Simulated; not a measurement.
ZrSe2: computed property card

ZrSe2:
```yaml
crystal:
  lattice:
    - [3.73585, 0.00000, 0.00000]
    - [-1.86793, 3.23534, 0.00000]
    - [0.00000, 0.00000, 6.03505]
  atoms:
    - { symbol: Zr, position: [0.00000, 0.00000, 0.00000] }
    - { symbol: Se, position: [0.33333, 0.66667, 0.26482] }
    - { symbol: Se, position: [0.66667, 0.33333, 0.73518] }
```

Space group P-3m1 (No. 164), CdI2 type; conventional cell a = 3.736 Å, b = 3.736 Å, c = 6.035 Å, α = 90.00°, β = 90.00°, γ = 120.00°.

Method: the unnamed program at the PBE+D3(BJ) level (PAW). Geometry: relaxed at this level of theory. Other levels are named where they apply.

### Cell and energy

```
Property                                                       Value
-----------------------------------------------------  -------------
Volume per atom                                             24.31 Å³
Density                                                   5.67 g/cm³
Formation energy from the elements (no fitted shifts)  -1.34 eV/atom
```

### Electronic structure

```
Item                                                                                                                            Result
---------------------------------------------------------  ---------------------------------------------------------------------------
Electronic character                                       no gap, with almost no states at the Fermi level (zero-gap or semimetallic)
Density of states at the Fermi level                                                      0.01 states/eV per atom (mean over ±0.08 eV)
HSE06 gap on the PBE+D3(BJ) cell                               0.62 eV (a hybrid on a coarse mesh can open a false gap in a semimetal)
Gap with spin–orbit coupling                                                                                           none (metallic)
Z2 indices of the occupied bands with spin–orbit coupling                                                                      0;(000)
```

### Mechanics

```
Item                                                                                                        Result
--------------------------------------------  --------------------------------------------------------------------
Bulk modulus (Birch–Murnaghan fit)                                                                        31.5 GPa
Pressure derivative B′                                                                                         9.1
Elastic constants (relaxed ions, GPa)         C11 = 109, C12 = 21.5, C13 = 9.5, C14 = -4.4, C33 = 48.5, C44 = 14.9
Mechanical stability                                                        stable (all eigenvalues of C positive)
Hill bulk and shear moduli                                                                       35.5 and 26.1 GPa
Young's modulus                                                                                           62.9 GPa
Poisson's ratio                                                                                               0.20
Debye temperature from the elastic constants                                                                 244 K
```

### Phonons

```
Quantity                                        Value
-----------------------------  ----------------------
Highest zone-centre frequency                250 cm⁻¹
Zone-centre stability          no imaginary mode at Γ
```

### Charges

```
Property                     Result
-------------  --------------------
Bader charges  Zr +1.88, Se -0.94 e
```

Measured values beside these (the calculation is for a static lattice, so differences also hold thermal and zero-point effects unless the basis says static lattice):

```tsv
quantity	measured	PBE+D3(BJ)	basis and source
gap (eV)	1.18	0.00 (0.00 with spin–orbit coupling)	fundamental, indirect; temperature not stated; sources disagree; as given in Miłosz Rybak, Tomasz Woźniak, Magdalena Birowska et al., Nanomaterials (2022), arXiv:2210.12074
a (Å)	3.770	3.736	temperature not stated; as given in Torbjörn Björkman, The Journal of Chemical Physics (2014), arXiv:1406.2436
c (Å)	6.122	6.035	temperature not stated; as given in Torbjörn Björkman, The Journal of Chemical Physics (2014), arXiv:1406.2436
```

The cell was relaxed with PBE+D3(BJ) under the symmetry of its start. The run is not spin-polarised. As this level gives no gap, shear constants depend on the k-mesh and smearing (Fermi–Dirac, 0.1 eV here). As this level gives no gap, phonon frequencies hold no LO–TO term and depend on the k-mesh and smearing (Fermi–Dirac, 0.1 eV here). The references are the lowest solids computed at this level, not always the standard phases. Scalar-relativistic: spin–orbit coupling is off unless named, which matters more the heavier the elements.

Potentials: the later of the program's two PAW sets.
